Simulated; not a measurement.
**BNH4 (singlet): PBE, r2SCAN, PBE0, B3LYP, wB97M-V, B2PLYP, RPA-PBE over displaced geometries, cc-pVDZ**

Aim: run BNH4 (singlet) with these functionals over displaced geometries, and hold them against the top wave-function level at the same points.

Computed with an electronic-structure code, Gaussian basis. Level: cc-pVDZ, all electrons in the functionals, frozen cores in the correlation of double hybrids and RPA.

Plan: PBE, r2SCAN, PBE0, B3LYP, wB97M-V, B2PLYP, RPA-PBE, at charge 0, singlet; displaced geometry v1; displaced geometry v2.

10 further runs of the same task are left out: 1 for a known fault of the program, 2 that didn't finish, 7 set aside as unsound or not needed.

### 1 What is computed

The geometry is a PBE0/def2-TZVP stationary point (not a proven minimum).

6 atoms, charge 0, spin multiplicity 1.

Atoms are counted from 1 here; the program's logs count them from 0.

Bond lengths: B1–N2 1.385 Å, B1–H3 1.197 Å, B1–H4 1.197 Å, N2–H5 1.006 Å, N2–H6 1.006 Å. Angles: N2–B1–H3 119.0°, N2–B1–H4 119.0°, H3–B1–H4 122.0°, B1–N2–H5 123.2°, B1–N2–H6 123.2°, H5–N2–H6 113.5°.

No dispersion term is added; wB97M-V holds VV10 nonlocal correlation. B3LYP takes the VWN-RPA correlation.

The geometry shown and the zero of energy belong to the point charge 0, singlet. The yardstick, RCCSDT(Q), and other wave-function levels (R restricted, U unrestricted, valence and pair active spaces) come from earlier runs.

### 2 PBE, charge 0, singlet

File in.yaml:

```yaml
crystal:
  periodic: [false, false, false]
  atoms:
    - {symbol: B, position_ang: [0.000000, 0.000000, 0.767155]}
    - {symbol: N, position_ang: [0.000000, 0.000000, -0.617815]}
    - {symbol: H, position_ang: [0.000000, 1.046904, 1.347570]}
    - {symbol: H, position_ang: [0.000000, -1.046904, 1.347570]}
    - {symbol: H, position_ang: [0.000000, 0.841351, -1.169074]}
    - {symbol: H, position_ang: [0.000000, -0.841351, -1.169074]}
basis:
  gaussian: {orbitals: cc-pVDZ}
hamiltonian: {xc: {name: PBE}}
output: {orbitals: {seedname: orbitals}}
```

The run is started by

```
$ dft run in.yaml --threads 1 --pin off --events-out ev --progress --plain --max-ram 2176MiB
```

The program printed:

```text
Functional definition: PBE
  name "PBE"
  cite "Perdew, Burke & Ernzerhof, Phys. Rev. Lett. 77, 3865 (1996) doi:10.1103/PhysRevLett.77.3865"
  parent pbe
  parameter kappa = 0.804
  parameter beta = 0.06672455060314922
  exchange = pbe_x(kappa = kappa, mu = beta*pi^2/3)
  correlation = pbe_c(beta = beta)
584 factors; their error is unknown
mean field evaluation 1: about -2222.7865 eV, gradient 5.4e1 eV
mean field evaluation 2: about -2206.2748 eV, gradient 9.5e1 eV
mean field evaluation 4: about -2229.0086 eV, gradient 4.5e0 eV
mean field evaluation 8: about -2229.0443 eV, gradient 1.9e-2 eV
mean field -2229.04427345 eV, -81.9158661489 hartree, gradient 5.6e-5 eV, S^2 0.000000; 0 other end points of the search recorded, 0 dependent functions left out
reference -2229.04430321 eV, -81.9158672423 hartree; 8, 8 occupied and 40, 40 virtual orbitals, 584 factors
Total energy: -2229.04430321 eV, -81.9158672423 hartree
```

Wall time 0.54 s (1 thread of Arm Neoverse V1, shared host).

### 3 PBE, displaced geometry v1

File in.yaml:

```yaml
crystal:
  periodic: [false, false, false]
  atoms:
    - {symbol: B, position_ang: [0.005326, 0.007713, 0.779259]}
    - {symbol: N, position_ang: [0.004493, -0.008430, -0.616864]}
    - {symbol: H, position_ang: [0.052457, 1.097784, 1.305908]}
    - {symbol: H, position_ang: [-0.050320, -1.058838, 1.335710]}
    - {symbol: H, position_ang: [-0.092704, 0.845596, -1.232423]}
    - {symbol: H, position_ang: [-0.028994, -0.850124, -1.195239]}
basis:
  gaussian: {orbitals: cc-pVDZ}
hamiltonian: {xc: {name: PBE}}
output: {orbitals: {seedname: orbitals}}
```

Launched as before.

The program printed (excerpt; [...] marks lines left out):

```text
Functional definition: PBE
  name "PBE"
  cite "Perdew, Burke & Ernzerhof, Phys. Rev. Lett. 77, 3865 (1996) doi:10.1103/PhysRevLett.77.3865"
  parent pbe
[...]
584 factors; their error is unknown
[...]
mean field -2229.00872761 eV, -81.9145598633 hartree, gradient 2.0e-5 eV, S^2 0.000000; 0 other end points of the search recorded, 0 dependent functions left out
reference -2229.00875758 eV, -81.9145609645 hartree; 8, 8 occupied and 40, 40 virtual orbitals, 584 factors
Total energy: -2229.00875758 eV, -81.9145609645 hartree
```

It took 0.54 s on 1 thread of Arm Neoverse V1, shared host.

From charge 0, singlet: +0.8 kcal/mol.

### 4 PBE, displaced geometry v2

File in.yaml:

```yaml
crystal:
  periodic: [false, false, false]
  atoms:
    - {symbol: B, position_ang: [0.086207, 0.005717, 0.765667]}
    - {symbol: N, position_ang: [-0.078667, 0.014091, -0.607710]}
    - {symbol: H, position_ang: [-0.002047, 1.028571, 1.349495]}
    - {symbol: H, position_ang: [0.081062, -1.120506, 1.367709]}
    - {symbol: H, position_ang: [-0.021997, 0.748616, -1.251818]}
    - {symbol: H, position_ang: [0.111533, -0.913823, -1.232852]}
basis:
  gaussian: {orbitals: cc-pVDZ}
hamiltonian: {xc: {name: PBE}}
output: {orbitals: {seedname: orbitals}}
```

Same command.

The program printed (excerpt; [...] marks lines left out):

```text
Functional definition: PBE
  name "PBE"
  cite "Perdew, Burke & Ernzerhof, Phys. Rev. Lett. 77, 3865 (1996) doi:10.1103/PhysRevLett.77.3865"
  parent pbe
[...]
584 factors; their error is unknown
[...]
mean field -2228.64771396 eV, -81.9012928565 hartree, gradient 4.6e-5 eV, S^2 0.000000; 0 other end points of the search recorded, 0 dependent functions left out
reference -2228.64774347 eV, -81.9012939409 hartree; 8, 8 occupied and 40, 40 virtual orbitals, 584 factors
Total energy: -2228.64774347 eV, -81.9012939409 hartree
```

Wall time 0.54 s (1 thread of Arm Neoverse V1, shared host).

From charge 0, singlet: +9.1 kcal/mol.

### 5 r2SCAN, charge 0, singlet

File in.yaml:

```yaml
crystal:
  periodic: [false, false, false]
  atoms:
    - {symbol: B, position_ang: [0.000000, 0.000000, 0.767155]}
    - {symbol: N, position_ang: [0.000000, 0.000000, -0.617815]}
    - {symbol: H, position_ang: [0.000000, 1.046904, 1.347570]}
    - {symbol: H, position_ang: [0.000000, -1.046904, 1.347570]}
    - {symbol: H, position_ang: [0.000000, 0.841351, -1.169074]}
    - {symbol: H, position_ang: [0.000000, -0.841351, -1.169074]}
basis:
  gaussian: {orbitals: cc-pVDZ}
hamiltonian: {xc: {name: r2SCAN}}
output: {forces: true}
```

Same command.

The program printed (excerpt; [...] marks lines left out):

```text
Functional definition: r2SCAN
  name "r2SCAN"
  cite "Furness, Kaplan, Ning, Perdew & Sun, J. Phys. Chem. Lett. 11, 8208 (2020) doi:10.1021/acs.jpclett.0c02405"
  cite "Furness, Kaplan, Ning, Perdew & Sun, J. Phys. Chem. Lett. 11, 9248 (2020) doi:10.1021/acs.jpclett.0c03077"
  parent r2scan
[...]
584 factors; their error is unknown
[...]
Atom 2 at     0.000000     1.046904     1.347570 Å, force    -0.000000     0.239070     0.114513 eV/Å
Atom 3 at     0.000000    -1.046904     1.347570 Å, force     0.000000    -0.239070     0.114513 eV/Å
Atom 4 at     0.000000     0.841351    -1.169074 Å, force    -0.000000     0.280345    -0.210283 eV/Å
Atom 5 at     0.000000    -0.841351    -1.169074 Å, force    -0.000000    -0.280345    -0.210283 eV/Å
Dipole moment:    -0.000000     0.000000    -0.457245 e Å
```

It took 1.5 s on 1 thread of Arm Neoverse V1, shared host.

### 6 r2SCAN, displaced geometry v1

File in.yaml:

```yaml
crystal:
  periodic: [false, false, false]
  atoms:
    - {symbol: B, position_ang: [0.005326, 0.007713, 0.779259]}
    - {symbol: N, position_ang: [0.004493, -0.008430, -0.616864]}
    - {symbol: H, position_ang: [0.052457, 1.097784, 1.305908]}
    - {symbol: H, position_ang: [-0.050320, -1.058838, 1.335710]}
    - {symbol: H, position_ang: [-0.092704, 0.845596, -1.232423]}
    - {symbol: H, position_ang: [-0.028994, -0.850124, -1.195239]}
basis:
  gaussian: {orbitals: cc-pVDZ}
hamiltonian: {xc: {name: r2SCAN}}
output: {forces: true}
```

Same command.

The program printed (excerpt; [...] marks lines left out):

```text
Functional definition: r2SCAN
  name "r2SCAN"
  cite "Furness, Kaplan, Ning, Perdew & Sun, J. Phys. Chem. Lett. 11, 8208 (2020) doi:10.1021/acs.jpclett.0c02405"
  cite "Furness, Kaplan, Ning, Perdew & Sun, J. Phys. Chem. Lett. 11, 9248 (2020) doi:10.1021/acs.jpclett.0c03077"
  parent r2scan
[...]
584 factors; their error is unknown
[...]
Atom 2 at     0.052457     1.097784     1.305908 Å, force    -0.073214    -0.188744     0.153806 eV/Å
Atom 3 at    -0.050320    -1.058838     1.335710 Å, force     0.129996     0.028876     0.201347 eV/Å
Atom 4 at    -0.092704     0.845596    -1.232423 Å, force     0.339763    -1.209286     1.171049 eV/Å
Atom 5 at    -0.028994    -0.850124    -1.195239 Å, force    -0.036496     0.130289     0.368034 eV/Å
Dipole moment:    -0.035304    -0.005676    -0.455802 e Å
```

Wall time 1.5 s (1 thread of Arm Neoverse V1, shared host).

From charge 0, singlet: +1.5 kcal/mol.

### 7 r2SCAN, displaced geometry v2

File in.yaml:

```yaml
crystal:
  periodic: [false, false, false]
  atoms:
    - {symbol: B, position_ang: [0.086207, 0.005717, 0.765667]}
    - {symbol: N, position_ang: [-0.078667, 0.014091, -0.607710]}
    - {symbol: H, position_ang: [-0.002047, 1.028571, 1.349495]}
    - {symbol: H, position_ang: [0.081062, -1.120506, 1.367709]}
    - {symbol: H, position_ang: [-0.021997, 0.748616, -1.251818]}
    - {symbol: H, position_ang: [0.111533, -0.913823, -1.232852]}
basis:
  gaussian: {orbitals: cc-pVDZ}
hamiltonian: {xc: {name: r2SCAN}}
```

The command is unchanged.

The program printed (excerpt; [...] marks lines left out):

```text
Functional definition: r2SCAN
  name "r2SCAN"
  cite "Furness, Kaplan, Ning, Perdew & Sun, J. Phys. Chem. Lett. 11, 8208 (2020) doi:10.1021/acs.jpclett.0c02405"
  cite "Furness, Kaplan, Ning, Perdew & Sun, J. Phys. Chem. Lett. 11, 9248 (2020) doi:10.1021/acs.jpclett.0c03077"
  parent r2scan
[...]
584 factors; their error is unknown
[...]
mean field -2230.46030827 eV, -81.9679044686 hartree, gradient 1.8e-5 eV, S^2 0.000000; 0 other end points of the search recorded, 0 dependent functions left out
reference -2230.46031632 eV, -81.9679047644 hartree; 8, 8 occupied and 40, 40 virtual orbitals, 584 factors
Total energy: -2230.46031632 eV, -81.9679047644 hartree
```

Wall time 1.3 s (1 thread of Arm Neoverse V1, shared host).

From charge 0, singlet: +10.3 kcal/mol.

### 8 PBE0, charge 0, singlet

File in.yaml:

```yaml
crystal:
  periodic: [false, false, false]
  atoms:
    - {symbol: B, position_ang: [0.000000, 0.000000, 0.767155]}
    - {symbol: N, position_ang: [0.000000, 0.000000, -0.617815]}
    - {symbol: H, position_ang: [0.000000, 1.046904, 1.347570]}
    - {symbol: H, position_ang: [0.000000, -1.046904, 1.347570]}
    - {symbol: H, position_ang: [0.000000, 0.841351, -1.169074]}
    - {symbol: H, position_ang: [0.000000, -0.841351, -1.169074]}
basis:
  gaussian: {orbitals: cc-pVDZ}
hamiltonian: {xc: {name: PBE0}}
output: {forces: true, orbitals: {seedname: orbitals}}
```

Same command.

The program printed (excerpt; [...] marks lines left out):

```text
Functional definition: PBE0
  name "PBE0"
  cite "Adamo & Barone, J. Chem. Phys. 110, 6158 (1999) doi:10.1063/1.478522"
  cite "Perdew, Burke & Ernzerhof, Phys. Rev. Lett. 77, 3865 (1996) doi:10.1103/PhysRevLett.77.3865"
  parent pbe
[...]
439 factors; integrals over basis functions are off by at most 1.3e-3 eV
[...]
Atom 2 at     0.000000     1.046904     1.347570 Å, force     0.000000     0.247249     0.128318 eV/Å
Atom 3 at     0.000000    -1.046904     1.347570 Å, force    -0.000000    -0.247249     0.128318 eV/Å
Atom 4 at     0.000000     0.841351    -1.169074 Å, force    -0.000000     0.226556    -0.151234 eV/Å
Atom 5 at     0.000000    -0.841351    -1.169074 Å, force     0.000000    -0.226556    -0.151234 eV/Å
Dipole moment:    -0.000000     0.000000    -0.452889 e Å
```

It took 0.81 s on 1 thread of Arm Neoverse V1, shared host.

### 9 PBE0, displaced geometry v1

File in.yaml:

```yaml
crystal:
  periodic: [false, false, false]
  atoms:
    - {symbol: B, position_ang: [0.005326, 0.007713, 0.779259]}
    - {symbol: N, position_ang: [0.004493, -0.008430, -0.616864]}
    - {symbol: H, position_ang: [0.052457, 1.097784, 1.305908]}
    - {symbol: H, position_ang: [-0.050320, -1.058838, 1.335710]}
    - {symbol: H, position_ang: [-0.092704, 0.845596, -1.232423]}
    - {symbol: H, position_ang: [-0.028994, -0.850124, -1.195239]}
basis:
  gaussian: {orbitals: cc-pVDZ}
hamiltonian: {xc: {name: PBE0}}
output: {forces: true, orbitals: {seedname: orbitals}}
```

Launched as before.

The program printed (excerpt; [...] marks lines left out):

```text
Functional definition: PBE0
  name "PBE0"
  cite "Adamo & Barone, J. Chem. Phys. 110, 6158 (1999) doi:10.1063/1.478522"
  cite "Perdew, Burke & Ernzerhof, Phys. Rev. Lett. 77, 3865 (1996) doi:10.1103/PhysRevLett.77.3865"
  parent pbe
[...]
439 factors; integrals over basis functions are off by at most 1.4e-3 eV
[...]
Atom 2 at     0.052457     1.097784     1.305908 Å, force    -0.071359    -0.183223     0.165160 eV/Å
Atom 3 at    -0.050320    -1.058838     1.335710 Å, force     0.126424     0.022793     0.214758 eV/Å
Atom 4 at    -0.092704     0.845596    -1.232423 Å, force     0.347562    -1.279827     1.242623 eV/Å
Atom 5 at    -0.028994    -0.850124    -1.195239 Å, force    -0.028048     0.191764     0.431637 eV/Å
Dipole moment:    -0.035806    -0.005337    -0.452169 e Å
```

Wall time 0.78 s (1 thread of Arm Neoverse V1, shared host).

From charge 0, singlet: +1.7 kcal/mol.

The fields below are evaluated on a grid from the run's orbitals.

Frontier orbitals at PBE0/cc-pVDZ, with the share of their density that lies nearest to each atom:

```csv
orbital,energy (eV),lies on
HOMO,-8.37,"N2 62 %; B1 16 %; H5, H6 about 7 % each"
LUMO,0.53,"B1 46 %; H3, H4 about 16 % each; N2 16 %"
```

ELF in a plane through or near 6 of the atoms.

Ten even steps from ' ' (0.00) to '@' (1.00):
```
                                                        
                                                        
                                                        
                              ..==**##**++::            
            ..--==--..        ==@@@@@@@@@@@@++..        
          ..++%%%%%%++..      ++@@@@@@@@@@@@%%--        
        ..**@@@@@@@@@@++      **@@@@@@@@@@@@@@++..      
        ..**@@@@@@@@@@##::....++@@@@@@@@@@@@%%==..      
          --##@@@@@@@@##**++====**@@@@@@@@%%++..        
            ..--**##--++==%%%%..##++==**==::..          
              ::++**::====%%%%  %%==--**++::..          
          ::**%%@@@@@@##**++++--++%%@@@@@@%%++::        
          ++%%@@@@@@@@##::....++@@@@@@@@@@@@@@++..      
          ==%%@@@@@@@@**..    ++@@@@@@@@@@@@@@**..      
          ..++##%%%%**..      ==@@@@@@@@@@@@%%--        
            ..--====::        --%%@@@@@@@@%%++..        
                                --******++::            
                                                        
                                                        
                                                        
```
The map spans 7.8 Å across and 7.4 Å up, centred on the molecule. Atoms in the plane (x, y in Å): B1 (0.7, 0.0), N2 (-0.7, 0.0), H3 (1.2, 1.1), H4 (1.3, -1.1), H5 (-1.3, 0.8), H6 (-1.3, -0.9).

log10 of the density (e/Å³) in the same plane.

Ten even steps from '0' (-4.0) to '9' (1.4):
```
0000000000000000000000000000
0000000000000000111100000000
0000000000000111122211100000
0000001111111222333332210000
0000112333333334444443321000
0000123444443444555554322100
0001234556655555677665432100
0001234667766556677765432100
0001345677777766777665432110
0001234667898777997655432110
0001234567898777987655432110
0001235677777776777765432110
0001234567766556677765432100
0001234566655555667665432100
0000123444444444555554322100
0000112333333333444443321000
0000001111111222333332210000
0000000000000011112111000000
0000000000000000011100000000
0000000000000000000000000000
```
The map spans 7.8 Å across and 7.4 Å up, centred on the molecule. Atoms in the plane (x, y in Å): B1 (0.7, 0.0), N2 (-0.7, 0.0), H3 (1.2, 1.1), H4 (1.3, -1.1), H5 (-1.3, 0.8), H6 (-1.3, -0.9).

On the surface of density 0.002 e/bohr³ the electrostatic potential runs from -0.67 to 1.78 V.

### 10 PBE0, displaced geometry v2

File in.yaml:

```yaml
crystal:
  periodic: [false, false, false]
  atoms:
    - {symbol: B, position_ang: [0.086207, 0.005717, 0.765667]}
    - {symbol: N, position_ang: [-0.078667, 0.014091, -0.607710]}
    - {symbol: H, position_ang: [-0.002047, 1.028571, 1.349495]}
    - {symbol: H, position_ang: [0.081062, -1.120506, 1.367709]}
    - {symbol: H, position_ang: [-0.021997, 0.748616, -1.251818]}
    - {symbol: H, position_ang: [0.111533, -0.913823, -1.232852]}
basis:
  gaussian: {orbitals: cc-pVDZ}
hamiltonian: {xc: {name: PBE0}}
output: {orbitals: {seedname: orbitals}}
```

The command is unchanged.

The program printed (excerpt; [...] marks lines left out):

```text
Functional definition: PBE0
  name "PBE0"
  cite "Adamo & Barone, J. Chem. Phys. 110, 6158 (1999) doi:10.1063/1.478522"
  cite "Perdew, Burke & Ernzerhof, Phys. Rev. Lett. 77, 3865 (1996) doi:10.1103/PhysRevLett.77.3865"
  parent pbe
[...]
584 factors; their error is unknown
[...]
mean field -2229.04295806 eV, -81.9158178093 hartree, gradient 4.5e-5 eV, S^2 0.000000; 0 other end points of the search recorded, 0 dependent functions left out
reference -2229.04298002 eV, -81.9158186162 hartree; 8, 8 occupied and 40, 40 virtual orbitals, 584 factors
Total energy: -2229.04298002 eV, -81.9158186162 hartree
```

It took 0.57 s on 1 thread of Arm Neoverse V1, shared host.

From charge 0, singlet: +10.6 kcal/mol.

### 11 B3LYP, charge 0, singlet

File in.yaml:

```yaml
crystal:
  periodic: [false, false, false]
  atoms:
    - {symbol: B, position_ang: [0.000000, 0.000000, 0.767155]}
    - {symbol: N, position_ang: [0.000000, 0.000000, -0.617815]}
    - {symbol: H, position_ang: [0.000000, 1.046904, 1.347570]}
    - {symbol: H, position_ang: [0.000000, -1.046904, 1.347570]}
    - {symbol: H, position_ang: [0.000000, 0.841351, -1.169074]}
    - {symbol: H, position_ang: [0.000000, -0.841351, -1.169074]}
basis:
  gaussian: {orbitals: cc-pVDZ}
hamiltonian: {xc: {name: B3LYP}}
```

The command is unchanged.

The program printed (excerpt; [...] marks lines left out):

```text
Functional definition: B3LYP
  name "B3LYP"
  cite "Stephens, Devlin, Chabalowski & Frisch, J. Phys. Chem. 98, 11623 (1994) doi:10.1021/j100096a001"
  cite "Becke, Phys. Rev. A 38, 3098 (1988) doi:10.1103/PhysRevA.38.3098"
  cite "Lee, Yang & Parr, Phys. Rev. B 37, 785 (1988) doi:10.1103/PhysRevB.37.785"
  cite "Vosko, Wilk & Nusair, Can. J. Phys. 58, 1200 (1980) doi:10.1139/p80-159"
[...]
584 factors; their error is unknown
[...]
mean field -2232.57782274 eV, -82.0457216900 hartree, gradient 1.3e-5 eV, S^2 0.000000; 0 other end points of the search recorded, 0 dependent functions left out
reference -2232.57802532 eV, -82.0457291348 hartree; 8, 8 occupied and 40, 40 virtual orbitals, 584 factors
Total energy: -2232.57802532 eV, -82.0457291348 hartree
```

It took 0.66 s on 1 thread of Arm Neoverse V1, shared host.

### 12 B3LYP, displaced geometry v1

File in.yaml:

```yaml
crystal:
  periodic: [false, false, false]
  atoms:
    - {symbol: B, position_ang: [0.005326, 0.007713, 0.779259]}
    - {symbol: N, position_ang: [0.004493, -0.008430, -0.616864]}
    - {symbol: H, position_ang: [0.052457, 1.097784, 1.305908]}
    - {symbol: H, position_ang: [-0.050320, -1.058838, 1.335710]}
    - {symbol: H, position_ang: [-0.092704, 0.845596, -1.232423]}
    - {symbol: H, position_ang: [-0.028994, -0.850124, -1.195239]}
basis:
  gaussian: {orbitals: cc-pVDZ}
hamiltonian: {xc: {name: B3LYP}}
```

The command is unchanged.

The program printed (excerpt; [...] marks lines left out):

```text
Functional definition: B3LYP
  name "B3LYP"
  cite "Stephens, Devlin, Chabalowski & Frisch, J. Phys. Chem. 98, 11623 (1994) doi:10.1021/j100096a001"
  cite "Becke, Phys. Rev. A 38, 3098 (1988) doi:10.1103/PhysRevA.38.3098"
  cite "Lee, Yang & Parr, Phys. Rev. B 37, 785 (1988) doi:10.1103/PhysRevB.37.785"
  cite "Vosko, Wilk & Nusair, Can. J. Phys. 58, 1200 (1980) doi:10.1139/p80-159"
[...]
584 factors; their error is unknown
[...]
mean field -2232.51053228 eV, -82.0432488112 hartree, gradient 4.7e-5 eV, S^2 0.000000; 0 other end points of the search recorded, 0 dependent functions left out
reference -2232.51073614 eV, -82.0432563028 hartree; 8, 8 occupied and 40, 40 virtual orbitals, 584 factors
Total energy: -2232.51073614 eV, -82.0432563028 hartree
```

Wall time 0.66 s (1 thread of Arm Neoverse V1, shared host).

From charge 0, singlet: +1.6 kcal/mol.

### 13 B3LYP, displaced geometry v2

File in.yaml:

```yaml
crystal:
  periodic: [false, false, false]
  atoms:
    - {symbol: B, position_ang: [0.086207, 0.005717, 0.765667]}
    - {symbol: N, position_ang: [-0.078667, 0.014091, -0.607710]}
    - {symbol: H, position_ang: [-0.002047, 1.028571, 1.349495]}
    - {symbol: H, position_ang: [0.081062, -1.120506, 1.367709]}
    - {symbol: H, position_ang: [-0.021997, 0.748616, -1.251818]}
    - {symbol: H, position_ang: [0.111533, -0.913823, -1.232852]}
basis:
  gaussian: {orbitals: cc-pVDZ}
hamiltonian: {xc: {name: B3LYP}}
```

Launched as before.

The program printed (excerpt; [...] marks lines left out):

```text
Functional definition: B3LYP
  name "B3LYP"
  cite "Stephens, Devlin, Chabalowski & Frisch, J. Phys. Chem. 98, 11623 (1994) doi:10.1021/j100096a001"
  cite "Becke, Phys. Rev. A 38, 3098 (1988) doi:10.1103/PhysRevA.38.3098"
  cite "Lee, Yang & Parr, Phys. Rev. B 37, 785 (1988) doi:10.1103/PhysRevB.37.785"
  cite "Vosko, Wilk & Nusair, Can. J. Phys. 58, 1200 (1980) doi:10.1139/p80-159"
[...]
584 factors; their error is unknown
[...]
mean field -2232.13142405 eV, -82.0293168407 hartree, gradient 5.2e-5 eV, S^2 0.000000; 0 other end points of the search recorded, 0 dependent functions left out
reference -2232.13162571 eV, -82.0293242519 hartree; 8, 8 occupied and 40, 40 virtual orbitals, 584 factors
Total energy: -2232.13162571 eV, -82.0293242519 hartree
```

Run time: 0.6 s. Hardware: 1 thread of Arm Neoverse V1, shared host.

From charge 0, singlet: +10.3 kcal/mol.

[end of part 1 of 2]
